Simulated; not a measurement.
Task: Ga2O3 in space group C2/m (No. 12; Pearson symbol mS20) is relaxed with PBEsol (plane waves, PAW). What lattice parameters of the conventional cell result?

Result: a = 12.276 Å, b = 3.047 Å, c = 5.810 Å, β = 103.7°.

Task: Give the free coordinates with the occupied sites.

Result: In one choice of origin and axes:

| atom | site | symmetry | x | y | z |
|---|---|---|---|---|---|
| Ga | 4i | m | 0.0905 | 0.0000 | 0.2953 |
| Ga | 4i | m | 0.3412 | 0.0000 | 0.1855 |
| O | 4i | m | 0.1732 | 0.0000 | 0.0628 |
| O | 4i | m | 0.1653 | 0.0000 | 0.6095 |
| O | 4i | m | 0.0037 | 0.5000 | 0.2441 |

Task: Is it a metal or does it have a gap at this level?

Result: A gap of 2.22 eV.

Measured, for comparison: gap (eV) 4.85 [ARPES, indirect, as cited; room temperature; as given in Kelsey A. Mengle, Guangsha Shi, Dylan Bayerl et al., Applied Physics Letters (2016), arXiv:1902.02681] against 2.22 (2.22 with spin–orbit coupling); HSE06 4.12. The calculation is for a static lattice.

Symmetry was held in the PBEsol relaxation. Spin–orbit coupling is left out wherever it is not named.

Potentials: the later of the program's two PAW sets.
